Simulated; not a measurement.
**Al2H (sextet): trial inputs and their diagnosis**

2 inputs are run for Al2H (sextet) as typed; the log has to tell whether the result can be used and what must change.

Computed with an electronic-structure code, Gaussian basis. Level: the settings change from run to run.

22 further runs of the same task are left out: 9 that didn't finish, 13 set aside as unsound or not needed.

## 1. The system

The geometry is a PBE0/def2-TZVP stationary point (not a proven minimum) of the parent state, kept for this charge and spin.

3 atoms, charge 0, spin multiplicity 6.

Atoms are counted from 1 here; the program's logs count them from 0.

Bond lengths: Al1–Al2 2.360 Å, Al1–H3 1.583 Å. Angles: Al2–Al1–H3 180.0°.

## 2. Attempt 1

Contents of in.yaml:

```yaml
crystal:
  periodic: [false, false, false]
  atoms:
    - {symbol: Al, position_ang: [0.000000, 0.000000, 0.489538]}
    - {symbol: Al, position_ang: [0.000000, 0.000000, -3.970940]}
    - {symbol: H, position_ang: [0.000000, 0.000000, 3.481400]}
basis:
  gaussian: {orbitals: STO-3G}
magnetization: {spin_polarized: false, initial_magnetization: 5}
correlation: {active_space: {ras: {orbitals: [1, 5, 3], electrons: 7, max_holes: 4, max_particles: 4}, fixed_orbitals: true}}
scf: {lower_state_search: off}
output: {forces: true}
```

The run is started by

```sh
$ dft run in.yaml --threads 1 --pin off --events-out ev --progress --plain --max-ram 2393MiB
```

Log:

```text
Functional definition: HF
  name "HF"
  cite "Fock, Z. Phys. 61, 126 (1930) doi:10.1007/BF01340294"
  parent pbe
  exchange = exact_x
  correlation = 0
these checks for a lower state are left out or cut short: starts, cluster_reference, orbital_swaps, neighbouring_geometries, increment
191 factors; integrals over basis functions are off by at most 2.1e-5 eV
mean field evaluation 1: about -13000.8575 eV, gradient 6.1e0 eV
mean field evaluation 2: about -13000.8619 eV, gradient 6.1e0 eV
mean field evaluation 4: about -12995.3338 eV, gradient 2.1e1 eV
mean field evaluation 8: about -13003.7340 eV, gradient 3.5e0 eV
mean field evaluation 16: about -13007.7580 eV, gradient 1.8e-2 eV
mean field -13007.75790761 eV, -478.0262861298 hartree, gradient 6.4e-6 eV, S^2 8.750000; 0 other end points of the search recorded, 0 dependent functions left out
reference -13007.75790761 eV, -478.0262861298 hartree; 16, 11 occupied and 3, 8 virtual orbitals, 191 factors
state -13008.45342711 eV, -478.0518459997 hartree
the calculation of the forces begins
Total energy: -13008.45342711 eV, -478.0518459997 hartree
Atom 0 at     0.000000     0.000000     0.489538 Å, force     0.000000     0.000000    -0.013438 eV/Å
Atom 1 at     0.000000     0.000000    -3.970940 Å, force    -0.000000    -0.000000     0.050973 eV/Å
Atom 2 at     0.000000     0.000000     3.481400 Å, force    -0.000000    -0.000000    -0.037536 eV/Å
Dipole moment:    -0.000000     0.000000    -0.018937 e Å
Checks for a lower state left out: starts, cluster_reference, orbital_swaps, neighbouring_geometries, increment
```

Run time: 0.15 s. Hardware: 1 thread of Arm Neoverse V1, shared host.

**Diagnosis.** The run converged, which proves nothing about the input. The coordinates are scaled by the bohr-ångström factor. The shortest distance is 2.99 Å, against 1.58 Å in the geometry of step 1. Its energy belongs to another geometry. Cure: restore the coordinates in ångström.

## 3. Attempt 2

Contents of in.yaml:

```yaml
crystal:
  periodic: [false, false, false]
  atoms:
    - {symbol: Al, position_ang: [0.000000, 0.000000, 0.137092]}
    - {symbol: Al, position_ang: [0.000000, 0.000000, -1.112040]}
    - {symbol: H, position_ang: [0.000000, 0.000000, 0.974947]}
basis:
  gaussian: {orbitals: def2-mTZVP}
magnetization: {spin_polarized: true, initial_magnetization: 5}
correlation: {method: bccd, electrons: outside_noble_gas, diis_vectors: 12}
```

Same command.

Log, shortened:

```text
Functional definition: HF
  name "HF"
  cite "Fock, Z. Phys. 61, 126 (1930) doi:10.1007/BF01340294"
  parent pbe
[...]
421 factors; integrals over basis functions are off by at most 1.3e-3 eV
[...]
mean field -13136.57227633 eV, -482.7601268666 hartree, gradient 2.9e-6 eV, S^2 8.752611; 7 other end points of the search recorded, 0 dependent functions left out
determinant -13136.57227633 eV, -482.7601268666 hartree, with singles and doubles -13138.48440443 eV, -482.8303962782 hartree
determinant -13135.30735588 eV, -482.7136418976 hartree, with singles and doubles -13137.30578389 eV, -482.7870827722 hartree
determinant -13133.89404096 eV, -482.6617035322 hartree, with singles and doubles -13135.64125015 eV, -482.7259122855 hartree
determinant -13133.72332907 eV, -482.6554299861 hartree, with singles and doubles -13135.69881240 eV, -482.7280276592 hartree
10 core orbitals not correlated: weight in the atoms' cores, before any rotation towards them, 0.999 or more for the frozen orbitals, at most 0.000 for the correlated occupied ones
reference -13136.57227633 eV, -482.7601268666 hartree; 6, 1 occupied and 31, 36 virtual orbitals, 421 factors
second order -1.40389781 eV of doubles, -0.00000000 eV of singles
cycle   1  -1.93164756 eV  change   -1.5e-1 eV  update   1.9e-2
[...]
cycle  10  -1.94558257 eV  change   -1.2e-6 eV  update   4.0e-6
Total energy: -13138.51785890 eV, -482.8316257074 hartree
```

Wall time 1.9 s (1 thread of Arm Neoverse V1, shared host).

Diagnosis: The run converged, which proves nothing about the input. The coordinates are scaled by the bohr-ångström factor. The shortest distance is 0.84 Å, against 1.58 Å in the geometry of step 1. Its energy belongs to another geometry. Fix: restore the coordinates in ångström.

## 4. How the runs ended

| attempt | level | ended | cause | time |
| --- | --- | --- | --- | --- |
| 1 | CISDTQ/STO-3G | converged | the coordinates are scaled by the bohr-ångström factor | 0.15 s |
| 2 | BCCD on UHF/def2-mTZVP | converged | the coordinates are scaled by the bohr-ångström factor | 1.9 s |

2 converged. The input that converges on a wrong geometry or spin is the dangerous one: no error points at it, so geometry and ⟨S²⟩ have to be checked.
